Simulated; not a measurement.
# CHB (singlet): the correlation ladder at distance C2–H3 = 1.324 Å, cc-pVDZ

Aim: climb from Hartree-Fock through coupled cluster and multireference methods for CHB (singlet) at one geometry and basis, and see what each rung misses.

Computed with an electronic-structure code, Gaussian basis. Level: cc-pVDZ, core rule «outside noble gas», up to 2 orbitals frozen.

Plan: UHF; CCSD(T) on RHF; CCSD(T) on UHF; BCCD(T) on RHF; CISD; CCSDT(Q) on RHF; CCSDT(Q) on UHF; CASSCF and MRCISD+Q, 2 electrons in 2 orbitals; CASSCF and NEVPT2, 2 electrons in 2 orbitals; CASSCF and MRCISD+Q, 8 electrons in 9 orbitals; CASSCF and MRCISD+Q(relaxed), 8 electrons in 9 orbitals; CASSCF and NEVPT2, 8 electrons in 9 orbitals.

17 further runs of the same task are left out: 7 that didn't finish, 10 set aside as unsound or not needed.

## Step 1: The geometry

The geometry derives from a PBE0/def2-TZVP stationary point (not a proven minimum). One bond is set to the value named and the two fragments are kept rigid.

3 atoms, charge 0, spin multiplicity 1.

Atoms are counted from 1 here; the program's logs count them from 0.

Bond lengths: B1–C2 1.383 Å, C2–H3 1.324 Å. Angles: B1–C2–H3 134.1°.

In the tables R marks a restricted determinant and U an unrestricted one; 'valence' is the active space of 8 electrons in 9 orbitals; 'pair' is the active space of 2 electrons in 2 orbitals; energies count from the table's Hartree-Fock row.

## Step 2: UHF

Input file in.yaml:

```yaml
crystal:
  periodic: [false, false, false]
  atoms:
    - {symbol: B, position_ang: [0.000000, 0.078238, 0.791687]}
    - {symbol: C, position_ang: [0.000000, -0.127139, -0.575932]}
    - {symbol: H, position_ang: [0.000000, 0.675835, -1.628647]}
basis:
  gaussian: {orbitals: cc-pVDZ}
magnetization: {spin_polarized: true, initial_magnetization: 0}
hamiltonian: {xc: hf}
output: {orbitals: {seedname: orbitals}}
```

Started as:

```
$ dft run in.yaml --threads 1 --pin off --events-out ev --progress --plain --max-ram 2393MiB
```

Output:

```text
Functional definition: HF
  name "HF"
  cite "Fock, Z. Phys. 61, 126 (1930) doi:10.1007/BF01340294"
  parent pbe
  exchange = exact_x
  correlation = 0
310 factors; integrals over basis functions are off by at most 1.4e-3 eV
mean field evaluation 1: about -1707.5483 eV, gradient 1.6e1 eV
mean field evaluation 2: about -1707.5503 eV, gradient 1.6e1 eV
mean field evaluation 4: about -1709.6139 eV, gradient 2.1e0 eV
mean field evaluation 8: about -1709.8709 eV, gradient 3.0e-1 eV
mean field evaluation 16: about -1709.8800 eV, gradient 5.2e-3 eV
mean field evaluation 32: about -1711.5893 eV, gradient 2.7e0 eV
mean field evaluation 64: about -1712.1736 eV, gradient 3.5e-1 eV
mean field evaluation 96: about -1709.4316 eV, gradient 1.1e1 eV
mean field evaluation 128: about -1710.7817 eV, gradient 6.4e-1 eV
mean field evaluation 160: about -1712.1105 eV, gradient 6.9e-2 eV
mean field evaluation 192: about -1710.6715 eV, gradient 1.0e0 eV
mean field evaluation 224: about -1709.8800 eV, gradient 5.2e-5 eV
mean field -1712.18327942 eV, -62.9215749592 hartree, gradient 3.8e-6 eV, S^2 1.292139; 10 other end points of the search recorded, 0 dependent functions left out
reference -1712.18327942 eV, -62.9215749592 hartree; 6, 6 occupied and 27, 27 virtual orbitals, 310 factors
Total energy: -1712.18327942 eV, -62.9215749592 hartree
```

Run time: 0.42 s. Hardware: 1 thread of Intel Xeon 6975P-C, shared host.

From the report: ⟨S²⟩ of the determinant 1.292 (pure singlet: 0.00). The determinant is far from a pure spin state, so its energy mixes those of several spin states (harmless only where they are near-degenerate, as at dissociation).

The unrestricted solution breaks the spin symmetry, so the restricted determinant is unstable here.

## Step 3: CCSD(T) on RHF

in.yaml, as its differences from that of step 2:

```diff
@@ -8,4 +8,3 @@
   gaussian: {orbitals: cc-pVDZ}
-magnetization: {spin_polarized: true, initial_magnetization: 0}
-hamiltonian: {xc: hf}
-output: {orbitals: {seedname: orbitals}}
+magnetization: {spin_polarized: false}
+correlation: {method: ccsd_t, electrons: outside_noble_gas}
```

Launched as before.

Output, cut to the lines that bear on the results:

```text
Functional definition: HF
  name "HF"
  cite "Fock, Z. Phys. 61, 126 (1930) doi:10.1007/BF01340294"
  parent pbe
[...]
310 factors; integrals over basis functions are off by at most 1.4e-3 eV
[...]
mean field -1709.89871762 eV, -62.8376188615 hartree, gradient 6.3e-6 eV, S^2 0.000000; 12 other end points of the search recorded, 0 dependent functions left out; unrestricted orbitals would lower it
[...]
determinant -1709.89871762 eV, -62.8376188615 hartree, with singles and doubles -1716.54590288 eV, -63.0818984141 hartree
determinant -1709.87999710 eV, -62.8369308950 hartree, with singles and doubles -1716.68480397 eV, -63.0870029353 hartree
determinant -1709.70002181 eV, -62.8303169252 hartree, with singles and doubles -1715.10005287 eV, -63.0287644064 hartree
determinant -1707.67338957 eV, -62.7558395642 hartree, with singles and doubles -1715.46320779 eV, -63.0421101037 hartree
determinant -1709.89871762 eV, -62.8376188615 hartree, with singles and doubles -1716.69079550 eV, -63.0872231197 hartree
determinant -1709.87999710 eV, -62.8369308950 hartree, with singles and doubles -1716.68877865 eV, -63.0871490018 hartree
unrestricted determinant -1712.18327942 eV, -62.9215749592 hartree, S^2 1.2921
2 core orbitals not correlated: weight in the atoms' cores, before any rotation towards them, 1.000 or more for the frozen orbitals, at most 0.000 for the correlated occupied ones
reference -1709.87999710 eV, -62.8369308950 hartree; 4, 4 occupied and 27, 27 virtual orbitals, 310 factors
second order -5.59525958 eV of doubles, -0.00000000 eV of singles
cycle   1  -6.80877954 eV  change    2.0e-6 eV  update   4.0e-6
[...]
cycle   3  -6.80877033 eV  change    1.1e-6 eV  update   1.8e-6
perturbative correction -0.61624136 eV, -0.0226464523 hartree
Total energy: -1717.30500879 eV, -63.1097950418 hartree
```

Run time: 1.1 s. Hardware: 1 thread of Intel Xeon 6975P-C, shared host.

From the report: correlation -7.4250 eV; T1 0.101; largest double amplitude 0.32.

## Step 4: CCSD(T) on UHF

in.yaml, as its differences from that of step 3:

```diff
@@ -8,3 +8,3 @@
   gaussian: {orbitals: cc-pVDZ}
-magnetization: {spin_polarized: false}
+magnetization: {spin_polarized: true, initial_magnetization: 0}
 correlation: {method: ccsd_t, electrons: outside_noble_gas}
```

Same command.

Output, cut to the lines that bear on the results:

```text
Functional definition: HF
  name "HF"
  cite "Fock, Z. Phys. 61, 126 (1930) doi:10.1007/BF01340294"
  parent pbe
[...]
310 factors; integrals over basis functions are off by at most 1.4e-3 eV
[...]
mean field -1712.18327942 eV, -62.9215749592 hartree, gradient 1.5e-6 eV, S^2 1.292138; 17 other end points of the search recorded, 0 dependent functions left out
determinant -1712.18327942 eV, -62.9215749592 hartree, with singles and doubles -1717.02004135 eV, -63.0993226815 hartree
determinant -1712.10353001 eV, -62.9186442223 hartree, with singles and doubles -1717.04699558 eV, -63.1003132314 hartree
determinant -1710.77619423 eV, -62.8698655321 hartree, with singles and doubles -1715.56702941 eV, -63.0459254776 hartree
determinant -1709.70002180 eV, -62.8303169249 hartree, with singles and doubles -1715.10000983 eV, -63.0287628249 hartree
determinant -1712.18327942 eV, -62.9215749592 hartree, with singles and doubles -1717.03287453 eV, -63.0997942922 hartree
determinant -1712.10353001 eV, -62.9186442223 hartree, with singles and doubles -1717.07101357 eV, -63.1011958761 hartree
2 core orbitals not correlated: weight in the atoms' cores, before any rotation towards them, 1.000 or more for the frozen orbitals, at most 0.000 for the correlated occupied ones
reference -1712.10353001 eV, -62.9186442223 hartree; 4, 4 occupied and 27, 27 virtual orbitals, 310 factors
second order -3.83101523 eV of doubles, -0.00000000 eV of singles
cycle   1  -4.96748790 eV  change   -4.3e-6 eV  update   3.8e-6
[...]
cycle   4  -4.96750467 eV  change   -3.7e-6 eV  update   1.3e-6
perturbative correction -0.23796502 eV, -0.0087450531 hartree
WARN: in the space of 8 natural orbitals, full CI finds another state of this spin 0.123 eV below this run's state, or below the method's energy where it doesn't find this run's state
WARN: the results are in doubt because among natural orbitals full CI differs from the method by +0.324 eV
Total energy: -1717.30899970 eV, -63.1099417050 hartree
In doubt: among natural orbitals full CI differs from the method by +0.324 eV
```

It took 2.4 s on 1 thread of Intel Xeon 6975P-C, shared host.

From the report: ⟨S²⟩ of the determinant 1.417 (pure singlet: 0.00); correlation -5.2055 eV; T1 0.084; largest double amplitude 0.10. The determinant is far from a pure spin state, so its energy mixes those of several spin states (harmless only where they are near-degenerate, as at dissociation). Mind the lines of doubt at the end of the log.

## Step 5: BCCD(T) on RHF

in.yaml, as its differences from that of step 4:

```diff
@@ -8,3 +8,3 @@
   gaussian: {orbitals: cc-pVDZ}
-magnetization: {spin_polarized: true, initial_magnetization: 0}
-correlation: {method: ccsd_t, electrons: outside_noble_gas}
+magnetization: {spin_polarized: false}
+correlation: {method: bccd_t, electrons: outside_noble_gas}
```

The command is unchanged.

Output, cut to the lines that bear on the results:

```text
Functional definition: HF
  name "HF"
  cite "Fock, Z. Phys. 61, 126 (1930) doi:10.1007/BF01340294"
  parent pbe
[...]
310 factors; integrals over basis functions are off by at most 1.4e-3 eV
[...]
mean field -1709.89871762 eV, -62.8376188615 hartree, gradient 6.3e-6 eV, S^2 0.000000; 12 other end points of the search recorded, 0 dependent functions left out; unrestricted orbitals would lower it
[...]
determinant -1709.89871762 eV, -62.8376188615 hartree, with singles and doubles -1716.54590288 eV, -63.0818984141 hartree
determinant -1709.87999710 eV, -62.8369308950 hartree, with singles and doubles -1716.68480397 eV, -63.0870029353 hartree
determinant -1709.70002181 eV, -62.8303169252 hartree, with singles and doubles -1715.10005287 eV, -63.0287644064 hartree
determinant -1707.67338957 eV, -62.7558395642 hartree, with singles and doubles -1715.46320779 eV, -63.0421101037 hartree
determinant -1709.89871762 eV, -62.8376188615 hartree, with singles and doubles -1716.69079550 eV, -63.0872231197 hartree
determinant -1709.87999710 eV, -62.8369308950 hartree, with singles and doubles -1716.68877865 eV, -63.0871490018 hartree
unrestricted determinant -1712.18327942 eV, -62.9215749592 hartree, S^2 1.2921
2 core orbitals not correlated: weight in the atoms' cores, before any rotation towards them, 1.000 or more for the frozen orbitals, at most 0.000 for the correlated occupied ones
reference -1709.87999710 eV, -62.8369308950 hartree; 4, 4 occupied and 27, 27 virtual orbitals, 310 factors
second order -5.59525958 eV of doubles, -0.00000000 eV of singles
cycle   1  -6.51891114 eV  change    2.9e-1 eV  update   1.3e-1
[...]
cycle  15  -6.75797285 eV  change    1.1e-6 eV  update   2.3e-6
perturbative correction -0.59905669 eV, -0.0220149273 hartree
Total energy: -1717.23702664 eV, -63.1072967439 hartree
```

It took 1.3 s on 1 thread of Intel Xeon 6975P-C, shared host.

From the report: correlation -7.3570 eV; largest double amplitude 0.32.

## Step 6: CISD

in.yaml, as its differences from that of step 5:

```diff
@@ -8,3 +8,2 @@
   gaussian: {orbitals: cc-pVDZ}
-magnetization: {spin_polarized: false}
-correlation: {method: bccd_t, electrons: outside_noble_gas}
+correlation: {active_space: {ras: {orbitals: [4, 0, 27], electrons: 8, max_holes: 2, max_particles: 2}, fixed_orbitals: true}}
```

Same command.

Output:

```text
Functional definition: HF
  name "HF"
  cite "Fock, Z. Phys. 61, 126 (1930) doi:10.1007/BF01340294"
  parent pbe
  exchange = exact_x
  correlation = 0
310 factors; integrals over basis functions are off by at most 1.4e-3 eV
mean field evaluation 1: about -1707.5483 eV, gradient 2.2e1 eV
mean field evaluation 2: about -1707.5503 eV, gradient 2.2e1 eV
mean field evaluation 4: about -1709.6139 eV, gradient 3.0e0 eV
mean field evaluation 8: about -1709.8709 eV, gradient 4.2e-1 eV
mean field evaluation 16: about -1709.8854 eV, gradient 9.2e-1 eV
mean field evaluation 32: about -1709.8800 eV, gradient 2.6e-2 eV
mean field evaluation 64: about -1709.9004 eV, gradient 5.5e-2 eV
mean field -1709.89871762 eV, -62.8376188615 hartree, gradient 6.3e-6 eV, S^2 0.000000; 10 other end points of the search recorded, 0 dependent functions left out
reference -1709.89871762 eV, -62.8376188615 hartree; 6, 6 occupied and 27, 27 virtual orbitals, 310 factors
state -1715.73645423 eV, -63.0521517249 hartree
Total energy: -1715.73645423 eV, -63.0521517249 hartree
```

Run time: 0.39 s. Hardware: 1 thread of Intel Xeon 6975P-C, shared host.

From the report: 16,093 determinants.

## Step 7: CCSDT(Q) on RHF

in.yaml, as its differences from that of step 6:

```diff
@@ -8,2 +8,3 @@
   gaussian: {orbitals: cc-pVDZ}
-correlation: {active_space: {ras: {orbitals: [4, 0, 27], electrons: 8, max_holes: 2, max_particles: 2}, fixed_orbitals: true}}
+magnetization: {spin_polarized: false}
+correlation: {method: ccsdt_q, electrons: outside_noble_gas}
```

The command is unchanged.

Output, cut to the lines that bear on the results:

```text
Functional definition: HF
  name "HF"
  cite "Fock, Z. Phys. 61, 126 (1930) doi:10.1007/BF01340294"
  parent pbe
[...]
593 factors; integrals over basis functions are off by at most 2.1e-7 eV
[...]
mean field -1709.89872608 eV, -62.8376191724 hartree, gradient 6.3e-6 eV, S^2 0.000000; 12 other end points of the search recorded, 0 dependent functions left out; unrestricted orbitals would lower it
[...]
determinant -1709.89872608 eV, -62.8376191724 hartree, with singles and doubles -1716.54591813 eV, -63.0818989747 hartree
determinant -1709.88000695 eV, -62.8369312572 hartree, with singles and doubles -1716.68480910 eV, -63.0870031235 hartree
determinant -1709.70002671 eV, -62.8303171055 hartree, with singles and doubles -1715.10006348 eV, -63.0287647964 hartree
determinant -1707.67340028 eV, -62.7558399576 hartree, with singles and doubles -1715.46322717 eV, -63.0421108156 hartree
determinant -1709.89872608 eV, -62.8376191724 hartree, with singles and doubles -1716.69080472 eV, -63.0872234588 hartree
determinant -1709.88000695 eV, -62.8369312572 hartree, with singles and doubles -1716.68878927 eV, -63.0871493923 hartree
unrestricted determinant -1712.18329220 eV, -62.9215754289 hartree, S^2 1.2921
2 core orbitals not correlated: weight in the atoms' cores, before any rotation towards them, 1.000 or more for the frozen orbitals, at most 0.000 for the correlated occupied ones
reference -1709.88000695 eV, -62.8369312572 hartree; 4, 4 occupied and 27, 27 virtual orbitals, 593 factors
second order -5.59528020 eV of doubles, -0.00000000 eV of singles
cycle   1  -5.92560114 eV  change   -3.3e-1 eV  update   1.7e-1
[...]
cycle  27  -7.38440204 eV  change    1.4e-7 eV  update   1.9e-7
perturbative correction -0.07210278 eV, -0.0026497282 hartree
Total energy: -1717.33651177 eV, -63.1109527550 hartree
```

Run time: 2.4 s. Hardware: 1 thread of Intel Xeon 6975P-C, shared host.

From the report: correlation -7.4565 eV; T1 0.093; largest double amplitude 0.46.

## Step 8: CCSDT(Q) on UHF

in.yaml, as its differences from that of step 7:

```diff
@@ -8,3 +8,3 @@
   gaussian: {orbitals: cc-pVDZ}
-magnetization: {spin_polarized: false}
+magnetization: {spin_polarized: true, initial_magnetization: 0}
 correlation: {method: ccsdt_q, electrons: outside_noble_gas}
```

The command is unchanged.

Output, cut to the lines that bear on the results:

```text
Functional definition: HF
  name "HF"
  cite "Fock, Z. Phys. 61, 126 (1930) doi:10.1007/BF01340294"
  parent pbe
[...]
593 factors; integrals over basis functions are off by at most 2.1e-7 eV
[...]
mean field -1712.18329220 eV, -62.9215754289 hartree, gradient 1.4e-6 eV, S^2 1.292138; 17 other end points of the search recorded, 0 dependent functions left out
determinant -1712.18329220 eV, -62.9215754289 hartree, with singles and doubles -1717.02005270 eV, -63.0993230987 hartree
determinant -1712.10354252 eV, -62.9186446822 hartree, with singles and doubles -1717.04700614 eV, -63.1003136193 hartree
determinant -1710.77620417 eV, -62.8698658977 hartree, with singles and doubles -1715.56703188 eV, -63.0459255684 hartree
determinant -1709.70002671 eV, -62.8303171051 hartree, with singles and doubles -1715.10001969 eV, -63.0287631870 hartree
determinant -1712.18329220 eV, -62.9215754289 hartree, with singles and doubles -1717.03288615 eV, -63.0997947193 hartree
determinant -1712.10354252 eV, -62.9186446822 hartree, with singles and doubles -1717.07102501 eV, -63.1011962967 hartree
2 core orbitals not correlated: weight in the atoms' cores, before any rotation towards them, 1.000 or more for the frozen orbitals, at most 0.000 for the correlated occupied ones
reference -1712.10354252 eV, -62.9186446822 hartree; 4, 4 occupied and 27, 27 virtual orbitals, 593 factors
second order -3.83102388 eV of doubles, -0.00000000 eV of singles
cycle   1  -4.31224856 eV  change   -4.8e-1 eV  update   9.1e-2
[...]
cycle  42  -5.39852418 eV  change   -5.9e-8 eV  update   3.4e-7
perturbative correction -0.09011228 eV, -0.0033115652 hartree
WARN: in the space of 8 natural orbitals, full CI finds another state of this spin 0.247 eV below this run's state, or below the method's energy where it doesn't find this run's state
WARN: the results are in doubt because among natural orbitals full CI differs from the method by +0.578 eV
Total energy: -1717.59217899 eV, -63.1203483519 hartree
In doubt: among natural orbitals full CI differs from the method by +0.578 eV
```

It took 11 s on 1 thread of Intel Xeon 6975P-C, shared host.

From the report: ⟨S²⟩ of the determinant 1.417 (pure singlet: 0.00); correlation -5.4886 eV; T1 0.102; largest double amplitude 0.42. The determinant is far from a pure spin state, so its energy mixes those of several spin states (harmless only where they are near-degenerate, as at dissociation). The program marks this result as in doubt; its last lines say why.

## Step 9: CASSCF and MRCISD+Q, 2 electrons in 2 orbitals

in.yaml, as its differences from that of step 8:

```diff
@@ -8,3 +8,2 @@
   gaussian: {orbitals: cc-pVDZ}
-magnetization: {spin_polarized: true, initial_magnetization: 0}
-correlation: {method: ccsdt_q, electrons: outside_noble_gas}
+correlation: {method: fic_mrcisd_q, electrons: outside_noble_gas, active_space: {window: {electrons: 2, orbitals: 2}}}
```

Launched as before.

Output, cut to the lines that bear on the results:

```text
Functional definition: HF
  name "HF"
  cite "Fock, Z. Phys. 61, 126 (1930) doi:10.1007/BF01340294"
  parent pbe
[...]
310 factors; integrals over basis functions are off by at most 1.4e-3 eV
[...]
mean field -1709.89871762 eV, -62.8376188615 hartree, gradient 6.3e-6 eV, S^2 0.000000; 10 other end points of the search recorded, 0 dependent functions left out; unrestricted orbitals would lower it
reference -1709.87999710 eV, -62.8369308950 hartree; 6, 6 occupied and 27, 27 virtual orbitals, 310 factors
state -1711.73633700 eV, -62.9051501283 hartree
contracted CI cycle   1: correlation 0.00000000 eV, 0.0000000000 hartree, residual 1.74e1 eV
contracted CI cycle   2: correlation -4.70158978 eV, -0.1727802375 hartree, residual 3.04e0 eV
contracted CI cycle   3: correlation -4.90409760 eV, -0.1802222627 hartree, residual 1.07e0 eV
contracted CI cycle   4: correlation -4.92900331 eV, -0.1811375306 hartree, residual 3.89e-1 eV
contracted CI cycle   5: correlation -4.93230932 eV, -0.1812590244 hartree, residual 1.37e-1 eV
contracted CI cycle   6: correlation -4.93275133 eV, -0.1812752678 hartree, residual 5.15e-2 eV
contracted CI cycle   7: correlation -4.93282118 eV, -0.1812778347 hartree, residual 2.38e-2 eV
contracted CI cycle   8: correlation -4.93283809 eV, -0.1812784561 hartree, residual 1.24e-2 eV
contracted CI cycle   9: correlation -4.93284336 eV, -0.1812786497 hartree, residual 7.53e-3 eV
contracted CI cycle  10: correlation -4.93284514 eV, -0.1812787152 hartree, residual 4.23e-3 eV
contracted CI cycle  11: correlation -4.93284568 eV, -0.1812787351 hartree, residual 2.13e-3 eV
contracted CI cycle  12: correlation -4.93284579 eV, -0.1812787392 hartree, residual 8.39e-4 eV
contracted CI cycle  13: correlation -4.93284581 eV, -0.1812787399 hartree, residual 3.04e-4 eV
state -1711.73633700 eV, -62.9051501283 hartree; corrected -1717.23145115 eV, -63.1070918486 hartree
Total energy: -1717.23145115 eV, -63.1070918486 hartree
```

Run time: 0.78 s. Hardware: 1 thread of Intel Xeon 6975P-C, shared host.

From the report: 4 determinants; active occupations 1.44, 0.56.

## Step 10: CASSCF and NEVPT2, 2 electrons in 2 orbitals

in.yaml, as its differences from that of step 9:

```diff
@@ -8,2 +8,2 @@
   gaussian: {orbitals: cc-pVDZ}
-correlation: {method: fic_mrcisd_q, electrons: outside_noble_gas, active_space: {window: {electrons: 2, orbitals: 2}}}
+correlation: {method: sc_nevpt2, electrons: outside_noble_gas, active_space: {window: {electrons: 2, orbitals: 2}}}
```

Same command.

Output:

```text
Functional definition: HF
  name "HF"
  cite "Fock, Z. Phys. 61, 126 (1930) doi:10.1007/BF01340294"
  parent pbe
  exchange = exact_x
  correlation = 0
310 factors; integrals over basis functions are off by at most 1.4e-3 eV
mean field evaluation 1: about -1707.5483 eV, gradient 2.2e1 eV
mean field evaluation 2: about -1707.5503 eV, gradient 2.2e1 eV
mean field evaluation 4: about -1709.6139 eV, gradient 3.0e0 eV
mean field evaluation 8: about -1709.8709 eV, gradient 4.2e-1 eV
mean field evaluation 16: about -1709.8854 eV, gradient 9.2e-1 eV
mean field evaluation 32: about -1709.8800 eV, gradient 2.6e-2 eV
mean field evaluation 64: about -1709.9004 eV, gradient 5.5e-2 eV
mean field -1709.89871762 eV, -62.8376188615 hartree, gradient 6.3e-6 eV, S^2 0.000000; 10 other end points of the search recorded, 0 dependent functions left out; unrestricted orbitals would lower it
reference -1709.87999710 eV, -62.8369308950 hartree; 6, 6 occupied and 27, 27 virtual orbitals, 310 factors
state -1711.73633700 eV, -62.9051501283 hartree
state -1711.73633700 eV, -62.9051501283 hartree; corrected -1716.25191986 eV, -63.0710947374 hartree
Total energy: -1716.25191986 eV, -63.0710947374 hartree
```

It took 0.51 s on 1 thread of Intel Xeon 6975P-C, shared host.

From the report: 4 determinants; active occupations 1.44, 0.56.

(Continued in part 2 of 2.)
